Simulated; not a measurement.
Problem. Ga2O3 in space group C2/m (No. 12; Pearson symbol mS20) is relaxed with the unnamed program at the r²SCAN level (PAW). What lattice parameters of the conventional cell result?

Solution. a = 12.254 Å, b = 3.039 Å, c = 5.808 Å, β = 103.8°.

Problem. Give the free coordinates with the occupied sites.

Solution. In one choice of origin and axes:

```tsv
atom	site	symmetry	x	y	z
Ga	4i	m	0.1587	0.5000	0.3143
Ga	4i	m	0.0905	0.0000	0.7947
O	4i	m	0.4963	0.0000	0.2562
O	4i	m	0.1733	0.0000	0.5636
O	4i	m	0.1642	0.0000	0.1091
```

Problem. Is it a metal or does it have a gap at this level?

Solution. A gap of 3.03 eV, indirect.

Measured, for comparison: gap (eV) 4.85 [ARPES, indirect, as cited; room temperature; as given in Kelsey A. Mengle, Guangsha Shi, Dylan Bayerl et al., Applied Physics Letters (2016), arXiv:1902.02681] against 3.03 (no spin–orbit coupling). The calculation is for a static lattice.

Symmetry was held in the r²SCAN relaxation. Spin–orbit coupling is left out wherever it is not named.

Potentials: the earlier of the program's two PAW sets. The files were generated under PBE; for other functionals the program regenerates the frozen cores, and for LDA and PBEsol the local potential too.
